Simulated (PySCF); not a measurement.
3C-SiC: Hartree–Fock at its full settings (GTH-HF pseudopotentials; triple-zeta basis on a 3×3×3 k mesh, with additive corrections to quadruple zeta and to a 4×4×4 mesh) and at cheaper ones (all electrons with 6-31G* and STO-3G, GTH-PADE pseudopotentials with the GTH bases), in a cell of 2 atoms.

| level and setting | lattice constant a (Å) | bulk modulus (GPa) |
|---|---|---|
| Hartree–Fock (PySCF) | 4.351 | 242 |
| Hartree–Fock/6-31G* (Γ point alone) (PySCF) | ? | ? |
| Hartree–Fock/6-31G* (2×2×2 k mesh) (PySCF) | 4.422 | 230 |
| Hartree–Fock/GTH-DZVP (Γ point alone) (PySCF) | 4.587 | 162 |
| Hartree–Fock/GTH-DZVP (2×2×2 k mesh) (PySCF) | 4.376 | 236 |
| Hartree–Fock/GTH-SZV (2×2×2 k mesh) (PySCF) | 4.499 | 196 |
| Hartree–Fock/STO-3G (2×2×2 k mesh) (PySCF) | 4.374 | 301 |

Problem. What belongs in the gaps?

Solution. 
- Hartree–Fock/6-31G* (Γ point alone) (PySCF), lattice constant a (Å): 4.503
- Hartree–Fock/6-31G* (Γ point alone) (PySCF), bulk modulus (GPa): 175

Largest shifts from the full settings: lattice constant a +5.42 % (Hartree–Fock/GTH-DZVP (Γ point alone)), against a difference of +0.12 % of the full result from the reference 4.346 Å (measured, static lattice: zero-point anharmonic expansion removed, sources range from 4.341 to 4.348; as tabulated in Mejia-Rodriguez and Trickey (2018), arXiv:1807.09216); bulk modulus -33 % (Hartree–Fock/GTH-DZVP (Γ point alone)), against a difference of +5.7 % of the full result from the reference 229 GPa (measured, 0 K value with the zero-point phonon effect removed; as tabulated in Mejia-Rodriguez and Trickey (2018), arXiv:1807.09216).

Run with cheap settings on purpose, which may leave them unconverged: Hartree–Fock/6-31G* (2×2×2 k mesh), Hartree–Fock/6-31G* (Γ point alone), Hartree–Fock/GTH-DZVP (2×2×2 k mesh), Hartree–Fock/GTH-DZVP (Γ point alone), Hartree–Fock/GTH-SZV (2×2×2 k mesh), Hartree–Fock/STO-3G (2×2×2 k mesh).
